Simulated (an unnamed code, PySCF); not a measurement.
For rock-salt MgSe, Hartree–Fock in the unnamed code (plane waves, PAW) gives:

| Quantity | Value |
|---|---|
| lattice parameter a | 5.572 Å |
| bulk modulus B0 | 63.1 GPa |

Q: What does MP2 (GTH pseudopotentials, Gaussian basis; PySCF) give for the same quantities?

A: 
- lattice constant a: 5.426 Å (decreases by 2.6 %)
- bulk modulus: 73.3 GPa (increases by 16 %)

For comparison: lattice constant a 5.46 Å (measured, room temperature, no zero-point or thermal correction; as tabulated in Lucero et al. (2012), arXiv:1111.4515).

Changes are worked out from the printed values.

Unless a cell is named, each level is at its own relaxed cell (Hartree–Fock 21.63, MP2 19.97 Å³/atom).

The unnamed code's density-functional and Hartree–Fock values are scalar-relativistic unless marked +SOC, with PAW data made under PBE.

The unnamed code is a quantum-chemistry and plane-wave program.
